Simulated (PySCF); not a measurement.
Calculation: PBE0-D4/def2-TZVP (PySCF 2.14.0).

```python
import json, numpy as np
from pyscf import gto, dft
from fastk import lowrank_exchange
atoms = """
C     -0.000004     0.000003     0.001370
H      1.063890    -0.187183     0.000204
H     -0.694050    -0.827771     0.001071
H     -0.369835     1.014951    -0.002643
"""
def scf(charge, spin, dm0=None):
    mol = gto.M(atom=atoms, basis='def2-tzvp', ecp={}, charge=charge, spin=spin, verbose=4, max_memory=5040)
    mf = dft.KS(mol, xc='pbe0').density_fit(auxbasis="def2-universal-jkfit")
    mf.disp = 'd4'
    mf.grids.level = 3
    mf.conv_tol = 1e-8
    mf.max_cycle = 60
    mf.kernel(dm0)
    if not mf.converged:
        mf = mf.newton().run(mf.mo_coeff, mf.mo_occ).undo_soscf()
    return mf
mf = scf(0, 1)
lowrank_exchange(mf)  # same exchange matrices as the stock routine, built faster for response steps
mo, _, stable, _ = mf.stability(return_status=True)
if not stable:
    mf.kernel(mf.make_rdm1(mo, mf.mo_occ))
e, occ = np.ravel(mf.mo_energy), np.ravel(mf.mo_occ)
ev = 27.211386245988
occupied, empty = np.sort(e[occ > 0]) * ev, np.sort(e[occ == 0]) * ev
print("highest occupied levels (eV):", np.round(occupied[-6:], 3))
print("lowest empty levels (eV):", np.round(empty[:6], 3))
res = dict(converged=bool(mf.converged), energy=mf.e_tot, dispersion=float(mf.get_dispersion()) if mf.do_disp() else 0.0, nlc=bool(mf.do_nlc()), nao=mf.mol.nao, cycles=mf.cycles,
           occupied=occupied[-8:].tolist(), empty=empty[:8].tolist(), dipole=mf.dip_moment().tolist(), s2=float(mf.spin_square()[0]),
           mulliken=mf.mulliken_pop(verbose=3)[1].tolist(), meta_lowdin=mf.mulliken_meta(verbose=3)[1].tolist())
res["spin_pop"] = mf.mulliken_spin_pop(verbose=3)[1].tolist()
json.dump(res, open("result.json", "w"))
```

Output (fastk is a local helper that only speeds up exchange builds; the second block of atomic charges is the meta-Löwdin one):

```
nuclear repulsion = 9.66617584073739
number of shells = 23
number of NR pGTOs = 70
number of NR cGTOs = 49
basis = def2-tzvp
ecp = {}

******** <class 'pyscf.df.df_jk.DFUKS'> ********
method = DFUKS
initial guess = minao
damping factor = 0
level_shift factor = 0
DIIS = <class 'pyscf.scf.diis.CDIIS'>
diis_start_cycle = 1
diis_space = 8
diis_damp = 0
SCF conv_tol = 1e-08
SCF conv_tol_grad = None
SCF max_cycles = 60
direct_scf = False
number electrons alpha = 5  beta = 4
XC library pyscf.dft.libxc version 7.1.2
    S. Lehtola, C. Steigemann, M. J. T. Oliveira, and M. A. L. Marques,  SoftwareX 7, 1–5 (2018)
XC functionals = pbe0
    C. Adamo and V. Barone,  J. Chem. Phys. 110, 6158 (1999)
    M. Ernzerhof and G. E. Scuseria,  J. Chem. Phys. 110, 5029 (1999)
radial grids:
    Treutler-Ahlrichs [JCP 102, 346 (1995); DOI:10.1063/1.469408] (M4) radial grids

becke partition: Becke, JCP 88, 2547 (1988); DOI:10.1063/1.454033
grids dens level: 3
symmetrized grids: False
small_rho_cutoff = 0
tot grids = 43544
******** <class 'pyscf.df.df.DF'> ********
auxbasis = def2-universal-jkfit
Calc dispersion correction with DFTD4.
Parameters: xc=pbe0, atm=True
init E= -39.6093653614517
  alpha nocc = 5  HOMO = -0.203104586803885  LUMO = 0.0450740599832535
  beta  nocc = 4  HOMO = -0.458688467486698  LUMO = -0.203104586803885

WARN: HOMO -0.203104586803885 >= LUMO -0.203104586803885

cycle= 1 E= -39.7918731534345  delta_E= -0.183  |g|= 0.115  |ddm|= 0.818
  alpha nocc = 5  HOMO = -0.216211681827847  LUMO = 0.0903389641028483
  beta  nocc = 4  HOMO = -0.398316855674051  LUMO = -0.0355761079396331
  HOMO = -0.216211681828  LUMO = -0.0355761079396  gap/eV = 4.91534
cycle= 2 E= -39.7949874089485  delta_E= -0.00311  |g|= 0.0914  |ddm|= 0.124
  alpha nocc = 5  HOMO = -0.251437452072828  LUMO = 0.0815975009743042
  beta  nocc = 4  HOMO = -0.426621754864013  LUMO = -0.0623661268563183
  HOMO = -0.251437452073  LUMO = -0.0623661268563  gap/eV = 5.14489
cycle= 3 E= -39.799403424622  delta_E= -0.00442  |g|= 0.0133  |ddm|= 0.0657
  alpha nocc = 5  HOMO = -0.250081203138048  LUMO = 0.082902579361722
  beta  nocc = 4  HOMO = -0.424005836590506  LUMO = -0.0558788816811671
  HOMO = -0.250081203138  LUMO = -0.0558788816812  gap/eV = 5.28451
cycle= 4 E= -39.799530455503  delta_E= -0.000127  |g|= 0.00203  |ddm|= 0.0114
  alpha nocc = 5  HOMO = -0.250092263460157  LUMO = 0.0830686159190073
  beta  nocc = 4  HOMO = -0.423508203924278  LUMO = -0.054946125531032
  HOMO = -0.25009226346  LUMO = -0.054946125531  gap/eV = 5.31020
cycle= 5 E= -39.7995368621082  delta_E= -6.41e-06  |g|= 0.00047  |ddm|= 0.0035
  alpha nocc = 5  HOMO = -0.250194096095658  LUMO = 0.0830162849176332
  beta  nocc = 4  HOMO = -0.423537077060544  LUMO = -0.0549650932050163
  HOMO = -0.250194096096  LUMO = -0.054965093205  gap/eV = 5.31245
cycle= 6 E= -39.7995372143587  delta_E= -3.52e-07  |g|= 3.91e-05  |ddm|= 0.000918
  alpha nocc = 5  HOMO = -0.250188882603883  LUMO = 0.0830107828430968
  beta  nocc = 4  HOMO = -0.42353497498514  LUMO = -0.0549693305543322
  HOMO = -0.250188882604  LUMO = -0.0549693305543  gap/eV = 5.31219
cycle= 7 E= -39.799537216945  delta_E= -2.59e-09  |g|= 3.39e-06  |ddm|= 9.46e-05
  alpha nocc = 5  HOMO = -0.25018967065791  LUMO = 0.0830100327920036
  beta  nocc = 4  HOMO = -0.423536480063774  LUMO = -0.0549704524907817
  HOMO = -0.250189670658  LUMO = -0.0549704524908  gap/eV = 5.31219
Extra cycle  E= -39.7995372169576  delta_E= -1.26e-11  |g|= 1.35e-06  |ddm|= 6.1e-06
converged SCF energy = -39.7995372169576  <S^2> = 0.75465381  2S+1 = 2.0046484
uhf_internal: lowest eigs of H = [0.49091203 0.49091708 0.49420754]
<class 'pyscf.df.df_jk.DFUKS'> wavefunction is stable in the internal stability analysis
highest occupied levels (eV): [-18.045 -11.81  -11.81  -11.525 -11.525  -6.808]
lowest empty levels (eV): [-1.496  1.958  2.259  3.674  3.674  3.78 ]
Calc dispersion correction with DFTD4.
Parameters: xc=pbe0, atm=True
Dipole moment(X, Y, Z, Debye):  0.00001, -0.00001, -0.00401
 ** Mulliken atomic charges   ( Nelec_alpha | Nelec_beta ) **
charge of  0C =     -0.42384  (     3.77900      2.64484 )
charge of  1H =      0.14128  (     0.40700      0.45172 )
charge of  2H =      0.14128  (     0.40700      0.45172 )
charge of  3H =      0.14128  (     0.40700      0.45172 )
 ** Mulliken pop alpha/beta on meta-lowdin orthogonal AOs **
 ** Mulliken atomic charges   ( Nelec_alpha | Nelec_beta ) **
charge of  0C =     -0.39860  (     3.74425      2.65435 )
charge of  1H =      0.13286  (     0.41858      0.44855 )
charge of  2H =      0.13287  (     0.41858      0.44855 )
charge of  3H =      0.13287  (     0.41858      0.44855 )
 ** Mulliken Spin Density (per atom)  **
spin density of  0 C =      1.13416
spin density of  1 H =     -0.04472
spin density of  2 H =     -0.04472
spin density of  3 H =     -0.04472
```

Cost: roughly 9 core-seconds.
